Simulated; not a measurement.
According to PBE (plane waves, PAW), MgS in the rock salt structure (Fm-3m) relaxes to a = 5.230 Å. S has 6 nearest neighbours from 2.61 Å (octahedral); Mg has 6 nearest neighbours from 2.61 Å (octahedral). Against the elements it lies at -139 kJ/mol of atoms, with no fitted shifts.

It is gapped at this level: 2.76 eV (indirect). The valence maximum lies at Γ and the conduction minimum at X (3 equivalent valleys). The screened hybrid HSE06 puts the gap at 3.77 eV. Electrons at the band edge weigh 0.29, 0.29, 0.52 mₑ (principal values).

An equation-of-state fit gives a bulk modulus of 739 kbar. The relaxed-ion elastic constants in GPa are C11 = 139, C12 = 41.6, C44 = 54.0. The elastic constants imply a Debye temperature near 560 K. Perturbation theory gives ε∞ = 5.41. Letting the ions move raises it to ε0 = 16.4. Born charges are S -2.35, Mg +2.35 e. The phonon dispersion is stable (no imaginary branch). Without the LO–TO term the highest mode at Γ lies at 6.71 THz. Bader charges are S -1.67, Mg +1.67 e.

Measured, for comparison: a (Å) 5.188 [static lattice; 0 K; as given in Tamar Goldzak, Xiao Wang, Hong-Zhou Ye et al., The Journal of Chemical Physics (2022), arXiv:2208.04865] against 5.230; B₀ (GPa) 81.0 [static lattice; 0 K; as given in Tamar Goldzak, Xiao Wang, Hong-Zhou Ye et al., The Journal of Chemical Physics (2022), arXiv:2208.04865] against 73.9; ω_TO (cm⁻¹) 240 [temperature not stated; as given in Artem Chmeruk, Maribel Núñez-Valdez, Applied Physics A (2023), arXiv:2212.11645] against 224. The calculation is for a static lattice.

The PBE relaxation kept the symmetry of its start. The references are the lowest solids computed at this level, not always the standard phases.

Potentials: the later of the program's two PAW sets.
